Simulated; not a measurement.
According to plane-wave PAW PBEsol, TiPbO3 in the cubic perovskite structure (Pm-3m) relaxes to a = 3.920 Å. Ti has 6 nearest neighbours from 1.96 Å (octahedral); Pb has 12 nearest neighbours from 2.77 Å (cuboctahedral). Its formation energy from the elements is -2.32 eV/atom, with no fitted shifts.

It is gapped at this level: 1.58 eV (smallest direct gap 1.58 eV). The valence maximum lies at X and the conduction minimum at Γ. HSE06 on the same cell gives 2.71 eV. Gap from PBEsol with spin–orbit coupling: 1.54 eV. The hole mass is 0.22, 0.74, 0.74 mₑ (principal values).

An equation-of-state fit gives a bulk modulus of 191 GPa. The relaxed-ion elastic constants in GPa are C11 = 319, C12 = 127, C44 = 101. The elastic constants imply a Debye temperature near 498 K. Perturbation theory gives ε∞ = 8.59. Born charges are Ti +7.22, Pb +3.90, O -3.70 e. The phonon dispersion is unstable, down to 157i cm⁻¹. Without the LO–TO term the highest mode at Γ lies at 60.1 meV.

Measured, for comparison: a (Å) 3.930 [0 K or low temperature; 0 K; as given in D. I. Bilc, R. Orlando, R. Shaltaf et al., Physical Review B (2008), arXiv:0805.0753] against 3.920. The calculation is for a static lattice.

This is a known high-temperature phase of the composition, computed here at zero pressure and temperature. The cell was relaxed with PBEsol under the symmetry of its start. The run is not spin-polarised. The references are the lowest solids computed at this level, not always the standard phases (solids in place of the gases). Spin–orbit coupling is left out wherever it is not named.

Potentials: the earlier of the program's two PAW sets. The files were generated under PBE; for other functionals the program regenerates the frozen cores, and for LDA and PBEsol the local potential too.
